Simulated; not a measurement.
P:
```cif
data_P4
_chemical_formula_sum 'P4'
_space_group_name_H-M_alt 'P 1'
_space_group_IT_number 1
_cell_length_a 5.59243
_cell_length_b 5.59243
_cell_length_c 4.47307
_cell_angle_alpha 90.000
_cell_angle_beta 90.000
_cell_angle_gamma 145.705
loop_
_space_group_symop_operation_xyz
  'x, y, z'
loop_
_atom_site_label
_atom_site_type_symbol
_atom_site_fract_x
_atom_site_fract_y
_atom_site_fract_z
_atom_site_occupancy
P1 P 0.40123 0.59877 0.58565 1
P2 P 0.59877 0.40123 0.41435 1
P3 P 0.90123 0.09877 0.91435 1
P4 P 0.09877 0.90123 0.08565 1
```

Relaxed with r²SCAN+D4. Plane-wave PAW r²SCAN+D4 gives no gap.

Task: What gap does HSE06 give on the same cell (PAW)?

Result: 0.44 eV. The hybrid was solved on a coarser mesh and at special points; its gap is the smallest among all of these. On such a mesh it can open a false gap in a semimetal.

```
k   v1 r²SCAN+D4  c1 r²SCAN+D4  v1 HSE06  c1 HSE06
--  ------------  ------------  --------  --------
Γ          -1.52          0.56       [?]       [?]
Y           0.00          0.04      0.00      0.44
T          -2.05          1.47       [?]       [?]
Z          -1.73          1.55     -1.80      1.98
S          -2.91          0.76     -3.07      1.18
R          -2.12          1.70       [?]       [?]
Σ0         -2.61          0.84     -2.73      1.25
A0         -2.04          1.85       [?]       [?]
```

Task: Top valence (v1) and lowest conduction level (c1) in eV from each method's valence maximum (which need not be a listed point): supply the withheld HSE06 values.

Result: 
- T, v1 HSE06: -2.14
- T, c1 HSE06: 1.94
- Γ, v1 HSE06: -1.61
- Γ, c1 HSE06: 1.02
- A0, v1 HSE06: -2.16
- A0, c1 HSE06: 2.34
- R, v1 HSE06: -2.25
- R, c1 HSE06: 2.17

Cost on shared cores: the r²SCAN+D4 run (SCF on a 13×13×9 mesh, then bands and DOS) around 3 core-minutes (rough), the HSE06 run (SCF on 7×7×5, then a few points) about 8 core-minutes (a rough figure); the tasks are unlike.

Space group Cmce (black phosphorus). The r²SCAN+D4 relaxation kept the symmetry of its start; of distortions, only those at the zone centre were tested. The measured gap is 0.35 eV (temperature not stated; as given in arXiv:1807.05623), which this level misses.

Potentials: the later of the program's two PAW sets.
